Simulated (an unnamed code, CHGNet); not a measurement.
## 1T (CdI2-type) PtS2, lattice parameter c

Reference value: 5.036 Å (measured, temperature not stated, zero-point anharmonic expansion removed (computed with revB86b-DF2); no thermal correction; as tabulated in Björkman (2014), arXiv:1406.2436).

| level (code) | value (Å) |
|---|---|
| CHGNet-r²SCAN | 5.559 |
| LDA (unnamed code) | 4.534 |
| PBE (unnamed code) | [?] |
| PBEsol (unnamed code) | [?] |
| PBE-D3(BJ) (unnamed code) | [?] |
| PBE-D4 (unnamed code) | 4.682 |
| rVV10 (unnamed code) | 5.034 |
| r²SCAN-D4 (unnamed code) | 5.200 |
| r²SCAN+rVV10 (unnamed code) | 5.126 |
| PBE0 (unnamed code) | 6.441 |
| PBE0-D4 (unnamed code) | [?] |
| r²SCANh (unnamed code) | 5.675 |

Task: Some entries are withheld; supply them.

Result: 
- PBE (unnamed code), value (Å): 6.474
- PBEsol (unnamed code), value (Å): 4.765
- PBE-D3(BJ) (unnamed code), value (Å): 4.657
- PBE0-D4 (unnamed code), value (Å): 4.900

Differences against the reference: CHGNet-r²SCAN +10.4 %, LDA -9.97 %, PBE +29 %, PBEsol -5.38 %, PBE-D3(BJ) -7.53 %, PBE-D4 -7.03 %, rVV10 -0.04 %, r²SCAN-D4 +3.26 %, r²SCAN+rVV10 +1.79 %, PBE0 +28 %, PBE0-D4 -2.70 %, r²SCANh +12.7 %.

The reference's temperature isn't stated, so close values are not ranked against it. Off by more than 1.75 %, or 2.45 % on the side where a correction would as a rule narrow the miss (bounds picked here): PBE (+29 %), PBE0 (+28 %), r²SCANh (+12.7 %), CHGNet-r²SCAN (+10.4 %), LDA (-9.97 %), PBE-D3(BJ) (-7.53 %), PBE-D4 (-7.03 %), PBEsol (-5.38 %), r²SCAN-D4 (+3.26 %), PBE0-D4 (-2.70 %), r²SCAN+rVV10 (+1.79 %).

Zero-point expansion is removed from the measured value but thermal expansion isn't, so thermal vibrations still enter the comparison.  Density-functional levels without +SOC have no spin–orbit coupling. CHGNet-r²SCAN: the potential is trained on r²SCAN data, which have no added dispersion term, and it keeps the 1T structure with a wide layer spacing. LDA: LDA has no dispersion term either, though it tends to give short spacings of layers, chains or molecules. PBE: for a layered or molecular solid the relaxed cell lies over 5 % above the published volume, where the minimum can be shallow. PBE, PBEsol, PBE0, r²SCANh: the cell comes from a level without a dispersion term, which matters for the spacing of layers, chains or molecules. Cutoffs and k meshes differ between the levels. The unnamed code's density-functional and Hartree–Fock values are scalar-relativistic unless marked +SOC, with PAW data made under PBE.

Machine-learned potentials (CHGNet-r²SCAN) are trained on DFT data: a solid inside that data is no test of them.

Differences are worked out from the printed values.
